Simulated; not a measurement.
# CH₃B (singlet): one geometry, many settings

Aim: run CH₃B (singlet) at one geometry under a spread of methods and options, and see what each costs and gives.

Computed with an electronic-structure code, Gaussian basis. Level: the settings change from run to run.

20 further runs of the same task are left out: 7 that didn't finish, 13 set aside as unsound or not needed.

## Step 1: The geometry

The geometry is a PBE0/def2-TZVP stationary point (not a proven minimum) of the parent state, kept for this charge and spin.

5 atoms, charge 0, spin multiplicity 1.

Atoms are counted from 1 here; the program's logs count them from 0.

Bond lengths: B1–C2 1.496 Å, B1–H3 1.202 Å, B1–H4 1.196 Å, C2–H5 1.082 Å. Angles: C2–B1–H3 119.8°, C2–B1–H4 120.9°, H3–B1–H4 119.3°, B1–C2–H5 144.8°.

## Step 2: CCSDT/6-31G*

in.yaml

```yaml
crystal:
  periodic: [false, false, false]
  atoms:
    - {symbol: B, position_ang: [0.000000, 0.050359, 0.739783]}
    - {symbol: C, position_ang: [0.000000, -0.101482, -0.748988]}
    - {symbol: H, position_ang: [0.000000, 1.148901, 1.227395]}
    - {symbol: H, position_ang: [0.000000, -0.908685, 1.455152]}
    - {symbol: H, position_ang: [0.000000, 0.428910, -1.692336]}
basis:
  gaussian: {orbitals: "6-31G*"}
magnetization: {spin_polarized: false}
hamiltonian: {xc: {name: r2SCAN}}
correlation: {method: ccsdt, electrons: outside_noble_gas}
scf: {omitted_lower_state_checks: [cluster_reference]}
```

The run is started by

```bash
$ dft run in.yaml --threads 1 --pin off --events-out ev --progress --plain --max-ram 2393MiB
```

The program printed, shortened:

```text
Functional definition: r2SCAN
  name "r2SCAN"
  cite "Furness, Kaplan, Ning, Perdew & Sun, J. Phys. Chem. Lett. 11, 8208 (2020) doi:10.1021/acs.jpclett.0c02405"
  cite "Furness, Kaplan, Ning, Perdew & Sun, J. Phys. Chem. Lett. 11, 9248 (2020) doi:10.1021/acs.jpclett.0c03077"
  parent r2scan
[...]
668 factors; integrals over basis functions are off by at most 2.0e-7 eV
[...]
mean field -1756.15901140 eV, -64.5376533016 hartree, gradient 4.8e-6 eV, S^2 0.000000; 0 other end points of the search recorded, 0 dependent functions left out; unrestricted orbitals would lower it
2 core orbitals not correlated: weight in the atoms' cores, before any rotation towards them, 1.000 or more for the frozen orbitals, at most 0.000 for the correlated occupied ones
reference -1744.68158354 eV, -64.1158656073 hartree; 5, 5 occupied and 29, 29 virtual orbitals, 668 factors
second order -5.66398828 eV of doubles, -0.31545156 eV of singles
cycle   1  -6.02294544 eV  change   -4.7e-2 eV  update   1.1e-1
[...]
cycle  23  -6.71802089 eV  change   -7.2e-7 eV  update   4.8e-7
Total energy: -1751.39960442 eV, -64.3627483213 hartree
Checks for a lower state left out: cluster_reference
```

Wall time 4.3 s (1 thread of Arm Neoverse V1, shared host).

From the report: correlation -6.7180 eV; T1 0.013; largest double amplitude 0.14. The orbitals are Kohn-Sham ones, so correlation energy and T1 don't compare with those on Hartree-Fock orbitals.

## Step 3: CISD/6-31G

in.yaml: that of step 2 with these lines changed.

```diff
@@ -9,6 +9,5 @@
 basis:
-  gaussian: {orbitals: "6-31G*"}
-magnetization: {spin_polarized: false}
-hamiltonian: {xc: {name: r2SCAN}}
-correlation: {method: ccsdt, electrons: outside_noble_gas}
-scf: {omitted_lower_state_checks: [cluster_reference]}
+  gaussian: {orbitals: 6-31G}
+correlation: {active_space: {ras: {orbitals: [5, 0, 17], electrons: 10, max_holes: 2, max_particles: 2}, fixed_orbitals: true}}
+accuracy: high
+output: {forces: true}
```

Launched as before.

The program printed, shortened:

```text
Functional definition: HF
  name "HF"
  cite "Fock, Z. Phys. 61, 126 (1930) doi:10.1007/BF01340294"
  parent pbe
[...]
599 factors; integrals over basis functions are off by at most 2.5e-9 eV
[...]
mean field -1744.73829259 eV, -64.1179496267 hartree, gradient 5.8e-8 eV, S^2 0.000000; 2 other end points of the search recorded, 0 dependent functions left out
reference -1744.73829259 eV, -64.1179496267 hartree; 7, 7 occupied and 17, 17 virtual orbitals, 599 factors
state -1748.72974088 eV, -64.2646326458 hartree
[...]
Total energy: -1748.72974088 eV, -64.2646326458 hartree
Atom 0 at     0.000000     0.050359     0.739783 Å, force    -0.000000    -2.378753    -2.660675 eV/Å
Atom 1 at     0.000000    -0.101482    -0.748988 Å, force     0.000000     3.362437     3.909649 eV/Å
Atom 2 at     0.000000     1.148901     1.227395 Å, force     0.000000     0.298713    -0.512270 eV/Å
Atom 3 at     0.000000    -0.908685     1.455152 Å, force    -0.000000    -0.021458     0.279280 eV/Å
Atom 4 at     0.000000     0.428910    -1.692336 Å, force    -0.000000    -1.260939    -1.015984 eV/Å
Dipole moment:    -0.000000     0.044717    -0.345907 e Å
```

Run time: 0.86 s. Hardware: 1 thread of Arm Neoverse V1, shared host.

From the report: 5,740 determinants.

## Step 4: CISD/def2-mTZVP

in.yaml: that of step 3 with these lines changed.

```diff
@@ -9,5 +9,4 @@
 basis:
-  gaussian: {orbitals: 6-31G}
-correlation: {active_space: {ras: {orbitals: [5, 0, 17], electrons: 10, max_holes: 2, max_particles: 2}, fixed_orbitals: true}}
-accuracy: high
-output: {forces: true}
+  gaussian: {orbitals: def2-mTZVP}
+correlation: {active_space: {ras: {orbitals: [5, 0, 40], electrons: 10, max_holes: 2, max_particles: 2}, fixed_orbitals: true}}
+scf: {lower_state_search: light}
```

Same command.

The program printed:

```text
Functional definition: HF
  name "HF"
  cite "Fock, Z. Phys. 61, 126 (1930) doi:10.1007/BF01340294"
  parent pbe
  exchange = exact_x
  correlation = 0
460 factors; integrals over basis functions are off by at most 1.5e-3 eV
mean field evaluation 1: about -1744.2207 eV, gradient 1.7e1 eV
mean field evaluation 2: about -1744.2261 eV, gradient 1.7e1 eV
mean field evaluation 4: about -1745.6961 eV, gradient 2.0e0 eV
mean field evaluation 8: about -1745.7461 eV, gradient 3.7e-4 eV
mean field evaluation 16: about -1745.6020 eV, gradient 2.6e0 eV
mean field -1745.74606788 eV, -64.1549846852 hartree, gradient 4.7e-6 eV, S^2 0.000000; 2 other end points of the search recorded, 0 dependent functions left out
reference -1745.74606788 eV, -64.1549846852 hartree; 7, 7 occupied and 40, 40 virtual orbitals, 460 factors
state -1751.32150193 eV, -64.3598781077 hartree
Total energy: -1751.32150193 eV, -64.3598781077 hartree
```

Run time: 1.2 s. Hardware: 1 thread of Arm Neoverse V1, shared host.

From the report: 30,689 determinants.

## Step 5: CCSD(T) on UHF/cc-pVDZ

in.yaml: that of step 4 with these lines changed.

```diff
@@ -9,4 +9,6 @@
 basis:
-  gaussian: {orbitals: def2-mTZVP}
-correlation: {active_space: {ras: {orbitals: [5, 0, 40], electrons: 10, max_holes: 2, max_particles: 2}, fixed_orbitals: true}}
-scf: {lower_state_search: light}
+  gaussian: {orbitals: cc-pVDZ}
+magnetization: {spin_polarized: true, initial_magnetization: 0}
+hamiltonian: {pseudopotentials: {relativity: scalar}}
+correlation: {method: ccsd_t, electrons: all}
+output: {forces: true}
```

Launched as before.

The program printed, shortened:

```text
Functional definition: HF
  name "HF"
  cite "Fock, Z. Phys. 61, 126 (1930) doi:10.1007/BF01340294"
  parent pbe
[...]
394 factors; integrals over basis functions are off by at most 7.8e-4 eV
[...]
mean field -1746.79977267 eV, -64.1937076221 hartree, gradient 8.0e-9 eV, S^2 0.934834; 10 other end points of the search recorded, 0 dependent functions left out
determinant -1746.79977267 eV, -64.1937076221 hartree, with singles and doubles -1752.79231152 eV, -64.4139293629 hartree
determinant -1746.78931981 eV, -64.1933234868 hartree, with singles and doubles -1752.62909732 eV, -64.4079313519 hartree
determinant -1746.79977267 eV, -64.1937076221 hartree, with singles and doubles -1752.79733398 eV, -64.4141139352 hartree
determinant -1746.78931981 eV, -64.1933234868 hartree, with singles and doubles -1752.66346293 eV, -64.4091942646 hartree
[...]
second order -4.86867831 eV of doubles, -0.00000000 eV of singles
cycle   1  -5.99756262 eV  change   -1.3e-6 eV  update   2.9e-6
[...]
cycle   8  -5.99755994 eV  change   -1.9e-9 eV  update   4.9e-9
perturbative correction -0.19186852 eV, -0.0070510380 hartree
WARN: the results are in doubt because among natural orbitals full CI differs from the method by +0.305 eV
[...]
Total energy: -1752.98920112 eV, -64.4211649226 hartree
Relativity: scalar
Atom 0 at     0.000000     0.050359     0.739783 Å, force    -0.000000    -0.767118    -0.524425 eV/Å
Atom 1 at     0.000000    -0.101482    -0.748988 Å, force    -0.000000     0.821949     1.038634 eV/Å
Atom 2 at     0.000000     1.148901     1.227395 Å, force    -0.000000     0.383345    -0.064685 eV/Å
Atom 3 at     0.000000    -0.908685     1.455152 Å, force     0.000000    -0.247661     0.262899 eV/Å
Atom 4 at     0.000000     0.428910    -1.692336 Å, force     0.000000    -0.190514    -0.712423 eV/Å
Dipole moment:    -0.000000     0.071317    -0.225434 e Å
In doubt: among natural orbitals full CI differs from the method by +0.305 eV
```

Run time: 16 s. Hardware: 1 thread of Arm Neoverse V1, shared host.

From the report: ⟨S²⟩ of the determinant 0.935 (pure singlet: 0.00); correlation -6.1894 eV; T1 0.038; largest double amplitude 0.08. The determinant is far from a pure spin state, so its energy mixes those of several spin states (harmless only where they are near-degenerate, as at dissociation). The program marks this result as in doubt; its last lines say why.

## Step 6: All runs side by side

 † marks a result that the program doubts.

| level | correlated | functions | energy (eV) | time |
| --- | --- | --- | --- | --- |
| CCSDT/6-31G* (on r2SCAN orbitals) | outside noble gas | 36 | -1751.3996 | 4.3 s |
| CISD/6-31G | valence | 24 | -1748.7297 | 0.86 s |
| CISD/def2-mTZVP | valence | 47 | -1751.3215 | 1.2 s |
| CCSD(T) on UHF/cc-pVDZ (relativity set) † | all | 43 | -1752.9892 | 16 s |

## Step 7: Outcome

| quantity | value |
| --- | --- |
| runs | 4 |
| quickest | CISD/6-31G, 0.86 s |
| slowest | CCSD(T) on UHF/cc-pVDZ (relativity set) †, 16 s |

What this shows: Total energies in different bases, with other cores or another treatment of relativity can't be set against each other. CCSD(T) on UHF/cc-pVDZ (relativity set) † took 19 times as long as CISD/6-31G; the jobs differ in more than the method.
